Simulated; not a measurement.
In DFT-r²SCAN with PAW potentials, YN in the rock salt structure (Fm-3m) relaxes to a = 4.896 Å. Y has 6 nearest neighbours from 2.45 Å (octahedral); N has 6 nearest neighbours from 2.45 Å (octahedral). Against the elements it lies at -1.97 eV/atom, with no fitted shifts.

It is gapped at this level: 0.58 eV (indirect). The valence maximum lies at Γ and the conduction minimum at X (3 equivalent valleys). The screened hybrid HSE06 puts the gap at 1.09 eV. Gap from r²SCAN with spin–orbit coupling: 0.56 eV. Electrons at the band edge weigh 0.15, 0.15, 1.3 mₑ (principal values).

An equation-of-state fit gives a bulk modulus of 169 GPa. Bader charges are Y +1.97, N -1.97 e.

Measured, for comparison: a (Å) 4.877 [temperature not stated; as given in G. Soto, M.G. Moreno-Armenta, A. Reyes-Serrato, Computational Materials Science (2007), arXiv:cond-mat/0703568] against 4.896; ΔH_f (eV/atom) -1.55 [room temperature; 298 K; as given in Rico Friedrich, Stefano Curtarolo, The Journal of Chemical Physics (2024), arXiv:2310.18187] against -1.97. The calculation is for a static lattice.

Symmetry was held in the r²SCAN relaxation. No spin polarisation was allowed. The references are the lowest solids computed at this level, not always the standard phases (solids in place of the gases). Spin–orbit coupling is left out wherever it is not named.

Potentials: the earlier of the program's two PAW sets. The files were generated under PBE; for other functionals the program regenerates the frozen cores, and for LDA and PBEsol the local potential too.
